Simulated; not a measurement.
# SiC (singlet): correlated methods under varied settings at distance Si1–C2 = 5.643 Å, part 2 of 2

Gaussian basis; the settings change from run to run. Earlier steps stand in the parts before.

### 7 CCSD(T) on UHF/def2-SVPD

in.yaml reads:

```yaml
crystal:
  periodic: [false, false, false]
  atoms:
    - {symbol: Si, position_ang: [0.000000, 0.000000, 0.000000]}
    - {symbol: C, position_ang: [0.000000, 0.000000, 5.643000]}
basis:
  gaussian: {orbitals: def2-SVPD}
magnetization: {spin_polarized: true, initial_magnetization: 0}
correlation: {method: ccsd_t, electrons: all, diis_vectors: 12}
```

On the command line:

```console
$ dft run in.yaml --threads 1 --pin off --events-out ev --progress --plain --max-ram 2393MiB
```

Standard output:

```text
Functional definition: HF
  name "HF"
  cite "Fock, Z. Phys. 61, 126 (1930) doi:10.1007/BF01340294"
  parent pbe
  exchange = exact_x
  correlation = 0
432 factors; integrals over basis functions are off by at most 4.5e-4 eV
mean field evaluation 1: about -8850.3267 eV, gradient 2.5e1 eV
mean field evaluation 2: about -8850.3267 eV, gradient 2.5e1 eV
mean field evaluation 4: about -8839.8422 eV, gradient 2.8e1 eV
mean field evaluation 8: about -8877.4639 eV, gradient 2.9e0 eV
mean field evaluation 16: about -8877.5951 eV, gradient 1.5e-6 eV
mean field evaluation 32: about -8880.8165 eV, gradient 1.8e-3 eV
mean field evaluation 64: about -8880.8174 eV, gradient 1.8e-3 eV
mean field evaluation 96: about -8880.8122 eV, gradient 1.5e-1 eV
mean field evaluation 128: about -8880.8174 eV, gradient 1.6e-4 eV
mean field evaluation 160: about -8880.8164 eV, gradient 4.4e-2 eV
mean field evaluation 192: about -8881.8106 eV, gradient 2.2e-1 eV
mean field evaluation 224: about -8881.8153 eV, gradient 1.9e-2 eV
mean field evaluation 256: about -8881.8131 eV, gradient 1.5e-2 eV
mean field evaluation 288: about -8881.8161 eV, gradient 7.5e-1 eV
mean field evaluation 320: about -8839.8640 eV, gradient 2.8e1 eV
mean field evaluation 352: about -8880.8157 eV, gradient 1.2e-2 eV
mean field evaluation 384: about -8878.9692 eV, gradient 8.8e-1 eV
mean field evaluation 416: about -8881.8135 eV, gradient 8.1e-1 eV
mean field evaluation 448: about -8881.8149 eV, gradient 4.0e-6 eV
mean field evaluation 480: about -8881.8153 eV, gradient 1.0e-2 eV
mean field evaluation 512: about -8881.8098 eV, gradient 5.9e-2 eV
mean field evaluation 544: about -8881.8121 eV, gradient 8.1e-1 eV
mean field evaluation 576: about -8881.8130 eV, gradient 2.2e-6 eV
mean field evaluation 608: about -8879.6338 eV, gradient 1.1e1 eV
mean field evaluation 640: about -8880.8104 eV, gradient 7.0e-1 eV
mean field evaluation 672: about -8881.8114 eV, gradient 1.2e-2 eV
mean field evaluation 704: about -8881.8115 eV, gradient 2.6e-6 eV
mean field evaluation 736: about -8878.3262 eV, gradient 1.4e1 eV
mean field evaluation 768: about -8881.8115 eV, gradient 5.7e-4 eV
mean field evaluation 800: about -8881.8130 eV, gradient 5.9e-4 eV
mean field evaluation 832: about -8881.8158 eV, gradient 2.0e-3 eV
mean field evaluation 864: about -8880.8171 eV, gradient 1.1e-1 eV
mean field evaluation 896: about -8880.8042 eV, gradient 9.4e-4 eV
mean field evaluation 928: about -8880.8167 eV, gradient 1.8e-1 eV
mean field evaluation 960: about -8880.8174 eV, gradient 3.6e-3 eV
mean field evaluation 992: about -8880.7921 eV, gradient 4.2e-1 eV
mean field evaluation 1024: about -8880.8042 eV, gradient 1.4e-3 eV
mean field evaluation 1056: about -8880.8174 eV, gradient 2.8e-4 eV
mean field evaluation 1088: about -8879.3958 eV, gradient 4.1e-2 eV
mean field evaluation 1120: about -8878.9889 eV, gradient 8.2e-4 eV
mean field evaluation 1152: about -8878.9733 eV, gradient 2.2e-2 eV
mean field evaluation 1184: about -8878.9855 eV, gradient 1.9e-3 eV
mean field evaluation 1216: about -8880.8058 eV, gradient 8.9e0 eV
mean field evaluation 1248: about -8881.8052 eV, gradient 2.4e-3 eV
mean field evaluation 1280: about -8881.8139 eV, gradient 2.3e-1 eV
mean field evaluation 1312: about -8881.7988 eV, gradient 9.4e-1 eV
mean field evaluation 1344: about -8880.8012 eV, gradient 5.8e-1 eV
mean field evaluation 1376: about -8880.8140 eV, gradient 2.3e-3 eV
mean field evaluation 1408: about -8880.8174 eV, gradient 4.5e-4 eV
mean field evaluation 1440: about -8880.8174 eV, gradient 1.2e-3 eV
mean field evaluation 1472: about -8880.8162 eV, gradient 8.6e-4 eV
mean field evaluation 1504: about -8880.7574 eV, gradient 1.1e1 eV
mean field evaluation 1536: about -8881.8153 eV, gradient 2.1e-1 eV
mean field evaluation 1568: about -8881.8188 eV, gradient 2.3e-1 eV
mean field evaluation 1600: about -8881.7304 eV, gradient 2.3e0 eV
mean field evaluation 1632: about -8880.7606 eV, gradient 1.4e0 eV
mean field evaluation 1664: about -8880.8174 eV, gradient 5.2e-4 eV
mean field evaluation 1696: about -8880.8124 eV, gradient 1.9e-3 eV
mean field evaluation 1728: about -8880.8124 eV, gradient 2.7e-4 eV
mean field evaluation 1760: about -8880.8123 eV, gradient 3.4e-2 eV
mean field evaluation 1792: about -8880.7995 eV, gradient 5.1e-1 eV
mean field evaluation 1824: about -8880.7987 eV, gradient 3.4e-1 eV
mean field evaluation 1856: about -8880.8140 eV, gradient 2.7e-4 eV
mean field evaluation 1888: about -8879.4051 eV, gradient 2.6e-4 eV
mean field evaluation 1920: about -8878.9820 eV, gradient 5.5e-4 eV
mean field evaluation 1952: about -8880.7594 eV, gradient 1.1e1 eV
mean field evaluation 1984: about -8881.8039 eV, gradient 9.0e-1 eV
mean field evaluation 2016: about -8881.8020 eV, gradient 1.1e0 eV
mean field evaluation 2048: about -8881.8052 eV, gradient 3.5e-4 eV
mean field evaluation 2080: about -8880.5454 eV, gradient 4.4e0 eV
mean field evaluation 2112: about -8880.8174 eV, gradient 8.4e-4 eV
mean field evaluation 2144: about -8880.8042 eV, gradient 5.0e-3 eV
mean field evaluation 2176: about -8880.8147 eV, gradient 5.2e-2 eV
mean field evaluation 2208: about -8880.8162 eV, gradient 2.4e-2 eV
mean field evaluation 2240: about -8880.8139 eV, gradient 2.7e-2 eV
mean field evaluation 2272: about -8880.7970 eV, gradient 3.4e-1 eV
mean field evaluation 2304: about -8880.8124 eV, gradient 2.6e-4 eV
mean field evaluation 2336: about -8879.3277 eV, gradient 2.5e0 eV
mean field evaluation 2368: about -8878.8760 eV, gradient 2.6e0 eV
mean field evaluation 2400: about -8880.7995 eV, gradient 2.5e-1 eV
mean field evaluation 2432: about -8878.9675 eV, gradient 1.3e-1 eV
mean field -8881.81584308 eV, -326.4007119224 hartree, gradient 4.0e-9 eV, S^2 2.024200; 46 other end points of the search recorded, 0 dependent functions left out
determinant -8881.81584308 eV, -326.4007119224 hartree, with singles and doubles -8885.88701470 eV, -326.5503247199 hartree
determinant -8881.81494625 eV, -326.4006789642 hartree, with singles and doubles -8885.88623720 eV, -326.5502961469 hartree
determinant -8881.81298889 eV, -326.4006070325 hartree, with singles and doubles -8885.88559814 eV, -326.5502726619 hartree
determinant -8881.81154302 eV, -326.4005538980 hartree, with singles and doubles -8885.88434813 eV, -326.5502267249 hartree
determinant -8881.80519262 eV, -326.4003205249 hartree, with singles and doubles -8885.87668774 eV, -326.5499452109 hartree
determinant -8880.81739005 eV, -326.3640194500 hartree, with singles and doubles -8885.01310614 eV, -326.5182091726 hartree
determinant -8880.81734773 eV, -326.3640178951 hartree, with singles and doubles -8885.01286715 eV, -326.5182003896 hartree
determinant -8880.81618082 eV, -326.3639750117 hartree, with singles and doubles -8885.01491192 eV, -326.5182755338 hartree
determinant -8880.81575839 eV, -326.3639594879 hartree, with singles and doubles -8885.01453217 eV, -326.5182615780 hartree
determinant -8880.81472634 eV, -326.3639215605 hartree, with singles and doubles -8885.01325750 eV, -326.5182147349 hartree
determinant -8880.81401251 eV, -326.3638953277 hartree, with singles and doubles -8885.01396598 eV, -326.5182407710 hartree
determinant -8880.81308448 eV, -326.3638612233 hartree, with singles and doubles -8885.01199985 eV, -326.5181685171 hartree
determinant -8880.81236734 eV, -326.3638348689 hartree, with singles and doubles -8885.01269560 eV, -326.5181940852 hartree
determinant -8880.80416423 eV, -326.3635334102 hartree, with singles and doubles -8885.00506116 eV, -326.5179135248 hartree
determinant -8879.42491801 eV, -326.3128470467 hartree, with singles and doubles -8884.22480401 eV, -326.4892396037 hartree
determinant -8879.40950288 eV, -326.3122805508 hartree, with singles and doubles -8884.23100767 eV, -326.4894675838 hartree
determinant -8879.40620209 eV, -326.3121592493 hartree, with singles and doubles -8884.22925936 eV, -326.4894033347 hartree
determinant -8879.40507514 eV, -326.3121178344 hartree, with singles and doubles -8884.22981736 eV, -326.4894238406 hartree
determinant -8879.39587109 eV, -326.3117795919 hartree, with singles and doubles -8884.22222538 eV, -326.4891448404 hartree
determinant -8878.98890812 eV, -326.2968239784 hartree, with singles and doubles -8883.82283379 eV, -326.4744674705 hartree
determinant -8878.98551651 eV, -326.2966993391 hartree, with singles and doubles -8883.82068840 eV, -326.4743886286 hartree
determinant -8878.98197630 eV, -326.2965692390 hartree, with singles and doubles -8883.81698213 eV, -326.4742524259 hartree
determinant -8878.97369916 eV, -326.2962650596 hartree, with singles and doubles -8883.81318518 eV, -326.4741128907 hartree
determinant -8877.59506743 eV, -326.2456012779 hartree, with singles and doubles -8883.04057358 eV, -326.4457199380 hartree
determinant -8877.56881978 eV, -326.2446366947 hartree, with singles and doubles -8883.03329843 eV, -326.4454525809 hartree
determinant -8881.81584308 eV, -326.4007119224 hartree, with singles and doubles -8885.88708777 eV, -326.5503274050 hartree
determinant -8881.81494625 eV, -326.4006789642 hartree, with singles and doubles -8885.88635353 eV, -326.5503004221 hartree
determinant -8881.81298889 eV, -326.4006070325 hartree, with singles and doubles -8885.88568098 eV, -326.5502757062 hartree
determinant -8881.81154302 eV, -326.4005538980 hartree, with singles and doubles -8885.88444209 eV, -326.5502301779 hartree
determinant -8881.80519262 eV, -326.4003205249 hartree, with singles and doubles -8885.87681527 eV, -326.5499498974 hartree
reference -8881.81584308 eV, -326.4007119224 hartree; 10, 10 occupied and 34, 34 virtual orbitals, 432 factors
second order -2.99311325 eV of doubles, -0.00000000 eV of singles
cycle   1  -4.07124099 eV  change    3.7e-6 eV  update   2.4e-6
perturbative correction -0.07966496 eV, -0.0029276332 hartree
Total energy: -8885.96674903 eV, -326.5532549024 hartree
```

Run time: 38 s. Hardware: 1 thread of Arm Neoverse V2, shared host.

From the report: ⟨S²⟩ of the determinant 2.024 (pure singlet: 0.00); correlation -4.1509 eV; T1 0.006; largest double amplitude 0.11. The determinant is far from a pure spin state, so its energy mixes those of several spin states (harmless only where they are near-degenerate, as at dissociation).

### 8 All runs side by side

Where basis and cores are those of an earlier FCI/6-31G run (-8886.3554 eV), and the state is the same kind, the miss against it is given. † marks a result that the program doubts.

| level | correlated | functions | energy (eV) | from FCI (meV) | time |
| --- | --- | --- | --- | --- | --- |
| HF/def2-TZVP (relativity set) |  | 68 | -8896.8097 |  | 1.7 s |
| CISDT/6-31G | outside noble gas | 22 | -8885.2166 | 1138.8 | 0.9 s |
| CCSD on RHF/cc-pVTZ † | valence | 64 | -8888.7801 |  | 15 s |
| BCCD(T)/6-31G (on r2SCAN orbitals) † | outside noble gas | 22 | -8888.1066 | -1751.1 | 8.5 s |
| CISD/6-31G | outside noble gas | 22 | -8884.6401 | 1715.4 | 0.45 s |
| CCSD(T) on UHF/def2-SVPD | all | 44 | -8885.9667 |  | 38 s |

### 9 What came out

This closing draws on all 2 parts.

| quantity | value |
| --- | --- |
| runs | 6 |
| quickest | CISD/6-31G, 0.45 s |
| slowest | CCSD(T) on UHF/def2-SVPD, 38 s |

Total energies in different bases, with other cores or another treatment of relativity can't be set against each other. CCSD(T) on UHF/def2-SVPD took 83 times as long as CISD/6-31G; the jobs differ in more than the method. Among the correlated runs with a miss given, it spans -1751 to +1715 meV. Cores frozen from Kohn-Sham orbitals shift the total energy.
